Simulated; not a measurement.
# Lattice constant a of some bcc solids

Method: RPBE (PAW). References are measured values corrected to a static lattice.

Values in Å.

| solid | reference | RPBE | error (%) |
|---|---|---|---|
| bcc Ta | 3.299 | 3.339 | +1.21 |
| bcc K | 5.212¶ | ? | ? |
| bcc V | 3.021 | 3.021 | 0.00 |
| bcc Cs | 6.039¶ | 6.410 | +6.14 |
| bcc Na | 4.214 | 4.289 | +1.78 |
| bcc W | 3.16 | 3.197 | +1.17 |
| bcc Fe | 2.853 | 2.861 | +0.28 |

Problem. Estimate the withheld RPBE value.

Solution. The errors of the other rows run from 0.00 % to +6.14 %, with a median of +1.19 %; carried to the reference 5.212 it gives 5.274 Å. The run gives 5.439 Å (+4.36 %), +3.13 % from the estimate; the row was drawn at random, and such an estimate is rough. Over these 7 solids the mean error is +2.13 %, the mean absolute error 2.13 % (median 1.21 %), and the worst case bcc Cs at +6.14 %; the value is above the reference in 6 of 7 cases.

All these references are brought to a static lattice.

Spin–orbit coupling is left out, also for the solids with elements from indium on (bcc Ta, bcc Cs, bcc W); its size isn't shown.

¶ marks references of a special kind: bcc K, 5.212 Å (measured, low-temperature or extrapolated to 0 K; zero-point anharmonic expansion removed; as tabulated in Csonka et al. (2009), arXiv:0903.4037); bcc Cs, 6.039 Å (measured, low-temperature or extrapolated to 0 K; zero-point anharmonic expansion removed; as tabulated in Csonka et al. (2009), arXiv:0903.4037).

Differences are worked out from the printed values.

Caveats: for bcc K and bcc Cs, the errors in a mean cell volumes over a tenth above the reference, in the same bcc phase. The program's density-functional and Hartree–Fock values are scalar-relativistic unless marked +SOC, with PAW data made under PBE.

The program's runs of these crystals have no spin polarisation, but for bcc Fe.

Density-functional runs with spin start from parallel moments for bcc Fe.

Not in this set, of the bcc solids with a reference value in our tables and a result at some level: 6 for no value at RPBE (not run, a failed fit, an unstable or unbound cell, or a value held back for tests); 3 for a high-temperature or high-pressure phase. These can be a level's best or worst cases. Solids without a released value at any level aren't counted. Layered and molecular crystals are counted apart. The metals Ce to Yb are counted apart.

References as tabulated in Mejia-Rodriguez and Trickey (2018), arXiv:1807.09216; Csonka et al. (2009), arXiv:0903.4037.
